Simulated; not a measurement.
System: chalcopyrite AgGaSe2. Method: r²SCAN-D4 (PAW).

Numerical settings: plane-wave cutoff 560 eV, 8×8×8 k mesh, Fermi–Dirac smearing 0.01 eV, no spin polarisation, scalar-relativistic PAW data made under PBE.

Properties against volume:

Shape and atoms are relaxed at each volume.

| V (Å³/atom) | P (GPa) | direct gap at Γ (eV) | c (Å) | a (Å) |
|---|---|---|---|---|
| 23.553 | 2.68 | 1.001 | 10.706 | 5.933 |
| 24.044 | 1.27 | 0.936 | 10.833 | 5.959 |
| 24.535 | 0.00 | 0.878 | 10.930 | 5.993 |
| 25.025 | -1.13 | 0.825 | 11.021 | 6.028 |
| 25.516 | -2.14 | 0.773 | 11.115 | 6.061 |

A straight line through the gaps at Γ against ln V gives a volume deformation potential dE_g(Γ)/d ln V of -2.8 eV: the gap at Γ widens under compression.

Measured, for comparison: band gap 1.83 eV (temperature not stated, not corrected to a static lattice, direct or pseudo-direct at Γ; as tabulated in Ghosh et al. (2024), arXiv:2401.16805).

Note: the bulk modulus comes from volumes at which shape and atoms were relaxed.

Spin–orbit coupling is not included.
